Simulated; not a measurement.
# PH₄ (doublet): correlated methods under varied settings at scale of all distances = 1.312

What do other methods and options give for PH₄ (doublet) at this geometry, and how long do they take?

Method: the settings change from run to run; program: unnamed code, Gaussian basis.

20 further runs of the same task are left out: 3 for a known fault of the program, 13 that didn't finish, 4 set aside as unsound or not needed.

## 1. The system

The geometry derives from a PBE0/def2-TZVP stationary point (not a proven minimum). All distances are scaled together.

5 atoms, charge 0, spin multiplicity 2.

Atoms are counted from 1 here; the program's logs count them from 0.

No contacts short enough for the rule that draws bonds.

Geometry (Å):

```xyz
5

P     0.05986    0.00000    0.00000
H     0.21199    0.00000   -1.98724
H    -1.13177    1.41465    0.00000
H    -1.13177   -1.41465    0.00000
H     0.21199    0.00000    1.98724
```

## 2. CASCI(9,7)/6-31G

in.yaml reads:

```yaml
crystal:
  periodic: [false, false, false]
  atoms:
    - {symbol: P, position_ang: [0.059863, 0.000000, 0.000000]}
    - {symbol: H, position_ang: [0.211989, 0.000000, -1.987244]}
    - {symbol: H, position_ang: [-1.131771, 1.414648, 0.000000]}
    - {symbol: H, position_ang: [-1.131771, -1.414648, 0.000000]}
    - {symbol: H, position_ang: [0.211989, 0.000000, 1.987244]}
basis:
  gaussian: {orbitals: 6-31G}
magnetization: {spin_polarized: false, initial_magnetization: 1}
correlation: {active_space: {window: {electrons: 9, orbitals: 7}, fixed_orbitals: true}}
output: {forces: true}
```

Command:

```console
> dft run in.yaml --threads 1 --pin off --events-out ev --progress --plain --max-ram 2393MiB
```

Output:

```text
Functional definition: HF
  name "HF"
  cite "Fock, Z. Phys. 61, 126 (1930) doi:10.1007/BF01340294"
  parent pbe
  exchange = exact_x
  correlation = 0
268 factors; integrals over basis functions are off by at most 2.5e-4 eV
mean field evaluation 1: about -9326.2724 eV, gradient 5.1e0 eV
mean field evaluation 2: about -9326.2736 eV, gradient 5.1e0 eV
mean field evaluation 4: about -9326.4369 eV, gradient 5.0e-1 eV
mean field evaluation 8: about -9326.4388 eV, gradient 2.2e-2 eV
mean field evaluation 16: about -9326.4388 eV, gradient 2.7e-6 eV
mean field evaluation 32: about -9326.4388 eV, gradient 1.3e-6 eV
mean field -9326.59071335 eV, -342.7458869253 hartree, gradient 1.2e-6 eV, S^2 0.750000; 2 other end points of the search recorded, 0 dependent functions left out
reference -9326.59071335 eV, -342.7458869253 hartree; 10, 9 occupied and 11, 12 virtual orbitals, 268 factors
state -9327.81143285 eV, -342.7907475394 hartree
the calculation of the forces begins
WARN: the results are in doubt because the forces break the atoms' symmetry
Total energy: -9327.81143285 eV, -342.7907475394 hartree
Atom 0 at     0.059863     0.000000     0.000000 Å, force    -2.405323    -0.000000    -3.576673 eV/Å
Atom 1 at     0.211989     0.000000    -1.987244 Å, force    -0.392704     0.000000     3.251351 eV/Å
Atom 2 at    -1.131771     1.414648     0.000000 Å, force     1.406682    -2.042393    -0.076583 eV/Å
Atom 3 at    -1.131771    -1.414648     0.000000 Å, force     1.406682     2.042393    -0.076583 eV/Å
Atom 4 at     0.211989     0.000000     1.987244 Å, force    -0.015336    -0.000000     0.478487 eV/Å
Dipole moment:    -0.046088     0.000000     0.055859 e Å
In doubt: the forces break the atoms' symmetry
```

Wall time 0.27 s (1 thread of Arm Neoverse V1, shared host).

From the report: 365 determinants; active occupations 2.00, 2.00, 1.93, 1.93, 1.00, 0.07, 0.07. Mind the lines of doubt at the end of the log.

## 3. NEVPT2(3,4)/def2-mTZVP

in.yaml, as its differences from that of step 2:

```diff
@@ -9,5 +9,6 @@
 basis:
-  gaussian: {orbitals: 6-31G}
+  gaussian: {orbitals: def2-mTZVP}
 magnetization: {spin_polarized: false, initial_magnetization: 1}
-correlation: {active_space: {window: {electrons: 9, orbitals: 7}, fixed_orbitals: true}}
+correlation: {method: sc_nevpt2, electrons: outside_noble_gas, active_space: {window: {electrons: 3, orbitals: 4}}}
+scf: {lower_state_search: off}
 output: {forces: true}
```

Same command.

Output (excerpt; [...] marks lines left out):

```text
Functional definition: HF
  name "HF"
  cite "Fock, Z. Phys. 61, 126 (1930) doi:10.1007/BF01340294"
  parent pbe
[...]
321 factors; integrals over basis functions are off by at most 4.9e-4 eV
[...]
mean field -9327.78595332 eV, -342.7898111841 hartree, gradient 2.5e-6 eV, S^2 0.750000; 0 other end points of the search recorded, 0 dependent functions left out
reference -9327.78595332 eV, -342.7898111841 hartree; 10, 9 occupied and 24, 25 virtual orbitals, 321 factors
state -9328.75121700 eV, -342.8252839702 hartree
state -9328.75121700 eV, -342.8252839702 hartree; corrected -9331.93357120 eV, -342.9422333298 hartree
[...]
WARN: the results are in doubt because the forces break the atoms' symmetry
Total energy: -9331.93357120 eV, -342.9422333298 hartree
Atom 0 at     0.059863     0.000000     0.000000 Å, force    -3.553933    -0.484762    -1.284342 eV/Å
Atom 1 at     0.211989     0.000000    -1.987244 Å, force    -0.245687     0.002101     2.714284 eV/Å
Atom 2 at    -1.131771     1.414648     0.000000 Å, force     1.760839    -2.422815    -0.015500 eV/Å
Atom 3 at    -1.131771    -1.414648     0.000000 Å, force     2.146743     2.883957    -0.042777 eV/Å
Atom 4 at     0.211989     0.000000     1.987244 Å, force    -0.107963     0.021518    -1.371666 eV/Å
Dipole moment:    -0.026025    -0.002045    -0.019242 e Å
In doubt: the forces break the atoms' symmetry
Checks for a lower state left out: stability, starts, cluster_reference, orbital_swaps, neighbouring_geometries, increment
```

Run time: 0.54 s. Hardware: 1 thread of Arm Neoverse V1, shared host.

From the report: 24 determinants; active occupations 1.92, 1.00, 0.08, 0.00. Mind the lines of doubt at the end of the log.

## 4. NEVPT4(SD)(1,2)/6-31G

in.yaml, as its differences from that of step 3:

```diff
@@ -9,6 +9,5 @@
 basis:
-  gaussian: {orbitals: def2-mTZVP}
+  gaussian: {orbitals: 6-31G}
 magnetization: {spin_polarized: false, initial_magnetization: 1}
-correlation: {method: sc_nevpt2, electrons: outside_noble_gas, active_space: {window: {electrons: 3, orbitals: 4}}}
+correlation: {method: fic_nevpt4_sd, electrons: valence, active_space: {window: {electrons: 1, orbitals: 2}}}
 scf: {lower_state_search: off}
-output: {forces: true}
```

The command is unchanged.

Output (excerpt; [...] marks lines left out):

```text
Functional definition: HF
  name "HF"
  cite "Fock, Z. Phys. 61, 126 (1930) doi:10.1007/BF01340294"
  parent pbe
[...]
268 factors; integrals over basis functions are off by at most 2.5e-4 eV
[...]
mean field -9326.43878421 eV, -342.7403036325 hartree, gradient 1.9e-6 eV, S^2 0.750000; 0 other end points of the search recorded, 0 dependent functions left out
reference -9326.43878421 eV, -342.7403036325 hartree; 10, 9 occupied and 11, 12 virtual orbitals, 268 factors
state -9326.59071335 eV, -342.7458869253 hartree
state -9326.59071335 eV, -342.7458869253 hartree; corrected -9330.20662194 eV, -342.8787691152 hartree
WARN: 1 active orbitals are nearly empty or full. The corrections depend on them more than the energy does, and are more stable in an active space without them
Total energy: -9330.20662194 eV, -342.8787691152 hartree
Checks for a lower state left out: stability, starts, cluster_reference, orbital_swaps, neighbouring_geometries, increment
```

It took 0.33 s on 1 thread of Arm Neoverse V1, shared host.

From the report: 2 determinants; active occupations 1.00, 0.00. The report marks this result as in doubt.

## 5. BCCD on ROHF/6-31G

in.yaml, as its differences from that of step 4:

```diff
@@ -11,3 +11,2 @@
 magnetization: {spin_polarized: false, initial_magnetization: 1}
-correlation: {method: fic_nevpt4_sd, electrons: valence, active_space: {window: {electrons: 1, orbitals: 2}}}
-scf: {lower_state_search: off}
+correlation: {method: bccd, electrons: outside_noble_gas}
```

Launched as before.

Output (excerpt; [...] marks lines left out):

```text
Functional definition: HF
  name "HF"
  cite "Fock, Z. Phys. 61, 126 (1930) doi:10.1007/BF01340294"
  parent pbe
[...]
268 factors; integrals over basis functions are off by at most 2.5e-4 eV
[...]
mean field -9326.59071335 eV, -342.7458869253 hartree, gradient 1.2e-6 eV, S^2 0.750000; 3 other end points of the search recorded, 0 dependent functions left out
[...]
determinant -9326.59071335 eV, -342.7458869253 hartree, with singles and doubles -9330.56476325 eV, -342.8919305653 hartree
determinant -9326.43878421 eV, -342.7403036325 hartree, with singles and doubles -9330.58043453 eV, -342.8925064742 hartree
determinant -9326.59071335 eV, -342.7458869253 hartree, with singles and doubles -9330.57565062 eV, -342.8923306688 hartree
determinant -9326.43878421 eV, -342.7403036325 hartree, with singles and doubles -9330.58037423 eV, -342.8925042584 hartree
5 core orbitals not correlated: weight in the atoms' cores, before any rotation towards them, 1.000 or more for the frozen orbitals, at most 0.000 for the correlated occupied ones
reference -9326.43878421 eV, -342.7403036325 hartree; 5, 4 occupied and 11, 12 virtual orbitals, 268 factors
second order -2.65139014 eV of doubles, -0.28277696 eV of singles
cycle   1  -4.16090815 eV  change   -1.9e-2 eV  update   1.1e-2
[...]
cycle  10  -4.14685897 eV  change    2.4e-6 eV  update   7.5e-6
Total energy: -9330.58564318 eV, -342.8926978889 hartree
```

Wall time 0.75 s (1 thread of Arm Neoverse V1, shared host).

From the report: correlation -4.1469 eV; largest double amplitude 0.17.

## 6. CISD/6-31++G**

in.yaml, as its differences from that of step 5:

```diff
@@ -9,4 +9,5 @@
 basis:
-  gaussian: {orbitals: 6-31G}
+  gaussian: {orbitals: "6-31++G**"}
 magnetization: {spin_polarized: false, initial_magnetization: 1}
-correlation: {method: bccd, electrons: outside_noble_gas}
+correlation: {active_space: {ras: {orbitals: [4, 1, 37], electrons: 9, max_holes: 2, max_particles: 2}, fixed_orbitals: true}}
+accuracy: high
```

Launched as before.

Output:

```text
Functional definition: HF
  name "HF"
  cite "Fock, Z. Phys. 61, 126 (1930) doi:10.1007/BF01340294"
  parent pbe
  exchange = exact_x
  correlation = 0
953 factors; integrals over basis functions are off by at most 4.1e-9 eV
mean field evaluation 1: about -9326.9108 eV, gradient 6.9e0 eV
mean field evaluation 2: about -9326.9288 eV, gradient 6.9e0 eV
mean field evaluation 4: about -9327.3631 eV, gradient 8.6e-1 eV
mean field evaluation 8: about -9327.3671 eV, gradient 1.6e-1 eV
mean field evaluation 16: about -9327.3674 eV, gradient 3.3e-4 eV
mean field evaluation 32: about -9327.4468 eV, gradient 9.7e-1 eV
mean field -9327.48278417 eV, -342.7786699233 hartree, gradient 6.4e-8 eV, S^2 0.750000; 2 other end points of the search recorded, 0 dependent functions left out
reference -9327.48278417 eV, -342.7786699233 hartree; 10, 9 occupied and 37, 38 virtual orbitals, 953 factors
state -9332.31076770 eV, -342.9560950456 hartree
Total energy: -9332.31076770 eV, -342.9560950456 hartree
```

Run time: 2 s. Hardware: 1 thread of Arm Neoverse V1, shared host.

From the report: 29,881 determinants.

## 7. CASSCF(3,4)/6-31G

in.yaml, as its differences from that of step 6:

```diff
@@ -9,5 +9,5 @@
 basis:
-  gaussian: {orbitals: "6-31++G**"}
+  gaussian: {orbitals: 6-31G}
 magnetization: {spin_polarized: false, initial_magnetization: 1}
-correlation: {active_space: {ras: {orbitals: [4, 1, 37], electrons: 9, max_holes: 2, max_particles: 2}, fixed_orbitals: true}}
-accuracy: high
+correlation: {active_space: {window: {electrons: 3, orbitals: 4}, states: [{multiplicity: 2, weights: [1, 1, 0.5]}, {multiplicity: 4, weights: [1]}]}}
+output: {forces: true}
```

Launched as before.

Output (excerpt; [...] marks lines left out):

```text
Functional definition: HF
  name "HF"
  cite "Fock, Z. Phys. 61, 126 (1930) doi:10.1007/BF01340294"
  parent pbe
[...]
456 factors; integrals over basis functions are off by at most 7.5e-8 eV
[...]
mean field -9326.59086055 eV, -342.7458923348 hartree, gradient 1.3e-6 eV, S^2 0.750000; 2 other end points of the search recorded, 0 dependent functions left out
reference -9326.59086055 eV, -342.7458923348 hartree; 10, 9 occupied and 11, 12 virtual orbitals, 456 factors
state -9327.19840770 eV, -342.7682192809 hartree
state -9323.42618858 eV, -342.6295927850 hartree
state -9322.69982289 eV, -342.6028993385 hartree
state -9323.13791973 eV, -342.6189991004 hartree
[...]
WARN: the results are in doubt because the forces break the atoms' symmetry
Total energy: -9324.31783642 eV, -342.6623602387 hartree
Atom 0 at     0.059863     0.000000     0.000000 Å, force    -1.357693    -3.642265    -3.315607 eV/Å
Atom 1 at     0.211989     0.000000    -1.987244 Å, force    -0.173968    -0.134435     2.912876 eV/Å
Atom 2 at    -1.131771     1.414648     0.000000 Å, force    -0.903701     1.147727     0.047513 eV/Å
Atom 3 at    -1.131771    -1.414648     0.000000 Å, force     2.392713     2.734922     0.007497 eV/Å
Atom 4 at     0.211989     0.000000     1.987244 Å, force     0.042649    -0.105949     0.347722 eV/Å
Dipole moment:    -0.010378    -0.054167     0.112340 e Å
In doubt: the forces break the atoms' symmetry
```

Wall time 0.84 s (1 thread of Arm Neoverse V1, shared host).

From the report: 24 determinants; active occupations (of the averaged states) 1.37, 0.97, 0.60, 0.06. Mind the lines of doubt at the end of the log.

## 8. MP2 on UHF/STO-3G

in.yaml reads:

```yaml
crystal:
  periodic: [false, false, false]
  atoms:
    - {symbol: P, position_ang: [0.059863, 0.000000, 0.000000]}
    - {symbol: H, position_ang: [0.211989, 0.000000, -1.987244]}
    - {symbol: H, position_ang: [-1.131771, 1.414648, 0.000000]}
    - {symbol: H, position_ang: [-1.131771, -1.414648, 0.000000]}
    - {symbol: H, position_ang: [0.211989, 0.000000, 1.987244]}
basis:
  gaussian: {orbitals: STO-3G}
magnetization: {spin_polarized: true, initial_magnetization: 1}
correlation: {method: mp2, electrons: outside_noble_gas}
scf: {lower_state_search: full}
```

Same command.

Output (excerpt; [...] marks lines left out):

```text
Functional definition: HF
  name "HF"
  cite "Fock, Z. Phys. 61, 126 (1930) doi:10.1007/BF01340294"
  parent pbe
[...]
146 factors; integrals over basis functions are off by at most 2.2e-5 eV
[...]
mean field -9221.24986358 eV, -338.8746820988 hartree, gradient 1.8e-6 eV, S^2 1.614652; 17 other end points of the search recorded, 0 dependent functions left out
5 core orbitals not correlated: weight in the atoms' cores, before any rotation towards them, 1.000 or more for the frozen orbitals, at most 0.000 for the correlated occupied ones
reference -9221.24986358 eV, -338.8746820988 hartree; 5, 4 occupied and 3, 4 virtual orbitals, 146 factors
second order -1.12100264 eV of doubles, -0.00000000 eV of singles
Total energy: -9222.37086622 eV, -338.9158781861 hartree
```

Wall time 0.36 s (1 thread of Arm Neoverse V1, shared host).

From the report: ⟨S²⟩ of the determinant 1.615 (pure doublet: 0.75). The determinant is far from a pure spin state, so its energy mixes those of several spin states (harmless only where they are near-degenerate, as at dissociation).

## 9. NEVPT2(5,6)/6-31G

in.yaml, as its differences from that of step 8:

```diff
@@ -9,5 +9,4 @@
 basis:
-  gaussian: {orbitals: STO-3G}
-magnetization: {spin_polarized: true, initial_magnetization: 1}
-correlation: {method: mp2, electrons: outside_noble_gas}
-scf: {lower_state_search: full}
+  gaussian: {orbitals: 6-31G, fitting: {mean_field: def2-universal-jkfit}}
+magnetization: {spin_polarized: false, initial_magnetization: 1}
+correlation: {method: sc_nevpt2, electrons: valence, active_space: {window: {electrons: 5, orbitals: 6}, states: [{multiplicity: 2, weights: [1, 1, 1, 1]}], root: 0}}
```

Same command.

Output (excerpt; [...] marks lines left out):

```text
Functional definition: HF
  name "HF"
  cite "Fock, Z. Phys. 61, 126 (1930) doi:10.1007/BF01340294"
  parent pbe
[...]
200 factors; integrals over basis functions are off by at most 1.5e-1 eV
[...]
mean field -9326.59466706 eV, -342.7460322217 hartree, gradient 3.8e-6 eV, S^2 0.750000; 2 other end points of the search recorded, 0 dependent functions left out
reference -9326.44321763 eV, -342.7404665577 hartree; 10, 9 occupied and 11, 12 virtual orbitals, 200 factors
state -9328.64105015 eV, -342.8212354129 hartree
state -9325.58626992 eV, -342.7089743101 hartree
state -9324.76074726 eV, -342.6786369121 hartree
state -9323.80129707 eV, -342.6433777678 hartree
state -9328.64105015 eV, -342.8212354129 hartree; corrected -9330.05036344 eV, -342.8730267213 hartree
state -9325.58626992 eV, -342.7089743101 hartree; corrected -9327.05545755 eV, -342.7629659598 hartree
state -9324.76074726 eV, -342.6786369121 hartree; corrected -9326.19819081 eV, -342.7314619879 hartree
state -9323.80129707 eV, -342.6433777678 hartree; corrected -9325.51759469 eV, -342.7064505422 hartree
Total energy: -9330.05036344 eV, -342.8730267213 hartree
```

Wall time 0.87 s (1 thread of Arm Neoverse V1, shared host).

From the report: 152 determinants; active occupations (of the averaged states) 1.73, 1.70, 0.79, 0.31, 0.25, 0.22.

## 10. NEVPT2(5,5)/cc-pVDZ

in.yaml reads:

```yaml
crystal:
  periodic: [false, false, false]
  atoms:
    - {symbol: P, position_ang: [0.059863, 0.000000, 0.000000]}
    - {symbol: H, position_ang: [0.211989, 0.000000, -1.987244]}
    - {symbol: H, position_ang: [-1.131771, 1.414648, 0.000000]}
    - {symbol: H, position_ang: [-1.131771, -1.414648, 0.000000]}
    - {symbol: H, position_ang: [0.211989, 0.000000, 1.987244]}
basis:
  gaussian: {orbitals: cc-pVDZ}
magnetization: {spin_polarized: false, initial_magnetization: 1}
hamiltonian: {pseudopotentials: {relativity: none}}
correlation: {method: sc_nevpt2, electrons: outside_noble_gas, active_space: {window: {electrons: 5, orbitals: 5}}}
```

Same command.

Output (excerpt; [...] marks lines left out):

```text
Functional definition: HF
  name "HF"
  cite "Fock, Z. Phys. 61, 126 (1930) doi:10.1007/BF01340294"
  parent pbe
[...]
376 factors; integrals over basis functions are off by at most 1.3e-3 eV
[...]
mean field -9328.18010702 eV, -342.8042960655 hartree, gradient 7.2e-6 eV, S^2 0.750000; 2 other end points of the search recorded, 0 dependent functions left out
reference -9328.06732366 eV, -342.8001513535 hartree; 10, 9 occupied and 28, 29 virtual orbitals, 376 factors
state -9330.20569619 eV, -342.8787350943 hartree
state -9330.20569619 eV, -342.8787350943 hartree; corrected -9333.28376940 eV, -342.9918521986 hartree
state -9329.84285187 eV, -342.8654008117 hartree
state -9329.84285187 eV, -342.8654008117 hartree; corrected -9332.89364586 eV, -342.9775154227 hartree
state -9330.20569619 eV, -342.8787350943 hartree; corrected -9333.28376940 eV, -342.9918521986 hartree
Total energy: -9333.28376940 eV, -342.9918521986 hartree
```

Wall time 1.3 s (1 thread of Arm Neoverse V1, shared host).

From the report: 52 determinants; active occupations 1.92, 1.88, 1.00, 0.12, 0.08.

## 11. All runs side by side

Where basis and cores are those of an earlier FCI/6-31G run (-9330.6794 eV), and the state is the same kind, the miss against it is given. † marks a result that the program doubts.

```tsv
level	correlated	functions	energy (eV)	from FCI (meV)	time
CASCI(9,7)/6-31G †		21	-9327.8114	2867.9	0.27 s
NEVPT2(3,4)/def2-mTZVP †	outside noble gas	34	-9331.9336		0.54 s
NEVPT4(SD)(1,2)/6-31G †	valence	21	-9330.2066		0.33 s
BCCD on ROHF/6-31G	outside noble gas	21	-9330.5856	93.7	0.75 s
CISD/6-31++G**	outside noble gas	47	-9332.3108		2 s
CASSCF(3,4)/6-31G (mean of several states) †		21	-9324.3178		0.84 s
MP2 on UHF/STO-3G	outside noble gas	13	-9222.3709		0.36 s
NEVPT2(5,6)/6-31G (lowest root of an average)	valence	21	-9330.0504		0.87 s
NEVPT2(5,5)/cc-pVDZ	outside noble gas	38	-9333.2838		1.3 s
```

## 12. Summary of results

```
quantity                       value
    runs                           9
quickest  CASCI(9,7)/6-31G †, 0.27 s
 slowest         CISD/6-31++G**, 2 s
```

Total energies in different bases, with other cores or another treatment of relativity can't be set against each other. CISD/6-31++G** took 7 times as long as CASCI(9,7)/6-31G †; the jobs differ in more than the method. Hartree-Fock, CASSCF and CASCI lack dynamic correlation by design.
